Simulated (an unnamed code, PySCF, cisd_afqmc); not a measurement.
System: BCl3, charge 0, singlet. BCl3 (trichloroborane, SMILES B(Cl)(Cl)Cl).
B3LYP-D3(BJ)/def2-TZVP minimum from the unnamed code:
```xyz
4

B      0.0000     0.0000     0.0000
Cl     0.0051     1.7450    -0.0247
Cl     1.5085    -0.8773    -0.0189
Cl    -1.5136    -0.8677     0.0437
```
Charge 0, spin multiplicity 1.

Quantity: enthalpy of formation at 298 K (by atomisation, with ideal-gas terms from PySCF's Hessian at B3LYP-D3(BJ)/def2-TZVP and the atoms' measured values of the G2/97 table; no spin-orbit terms), in kcal/mol. Radicals and triplets start from unrestricted determinants; spin-orbit coupling is neglected. Correlated methods leave the cores frozen. Rows without X2C or -DK are non-relativistic. AFQMC is phaseless with a CISD trial state; ± is one standard error, without the phaseless bias. Outlying blocks are dropped, and bars are widened where a walk drifts. Over all cases where full CI ran beside it in this data, AFQMC minus full CI had a median of +0.1 mEh and passed +0.4 mEh in a tenth of the cases. CBS(X,Y): correlation extrapolated as X^-3, Hartree-Fock from the larger set (Q,5: extrapolated as (X+1)exp(-9√X)). A bracket is a step between two methods taken in the basis named. The functionals are non-relativistic, so their misses hold any scalar relativity. '+ core + X2C': CCSD(T) terms for core correlation (cc-pwCVTZ, 1s frozen past Ne) and scalar relativity (cc-pVTZ-DK). For partners of very few electrons the exact lower level stands in for a higher one.

Measured: -96.3 kcal/mol, -402.9 kJ/mol (G2/97 table in ASE (Curtiss et al.)); atomic spin-orbit terms, which the calculations lack, would raise the computed values.

| level | program | enthalpy of formation at 298 K (kcal/mol) | error against that value |
|---|---|---|---|
| wB97X-V/def2-TZVPD | unnamed code | -98.9 | -2.6 |
| CCSD/cc-pV(T+d)Z | unnamed code | -76.7 | 19.6 |
| CCSD/CBS(cc-pV(T+d)Z,cc-pV(Q+d)Z) | unnamed code | -87.4 | 8.9 |
| CCSD(T)/CBS(cc-pV(Q+d)Z,cc-pV(5+d)Z) + core + X2C | unnamed code | -98.9 | -2.6 |
| AFQMC/CISD/cc-pV(T+d)Z | cisd_afqmc | -86.4 ± 0.3 | 9.9 |
| CCSD(T)/CBS(cc-pV(Q+d)Z,cc-pV(5+d)Z) + [AFQMC/CISD - CCSD(T)]/cc-pV(Q+d)Z + core + X2C | unnamed code + cisd_afqmc | -99.9 ± 0.4 | -3.6 |
| CCSD(T)/CBS(cc-pV(Q+d)Z,cc-pV(5+d)Z) + [CCSDT(Q) - CCSD(T)]/cc-pV(D+d)Z + core + X2C | unnamed code | -99.2 | -2.9 |

Most of the gap between the highest levels and the measured value comes from the missing atomic spin-orbit terms, chiefly those of the three Cl atoms: they lower the free atoms, so that without them the molecule comes out too strongly bound. The errors in the table include this shift, so a small error without it can rest on cancellation.
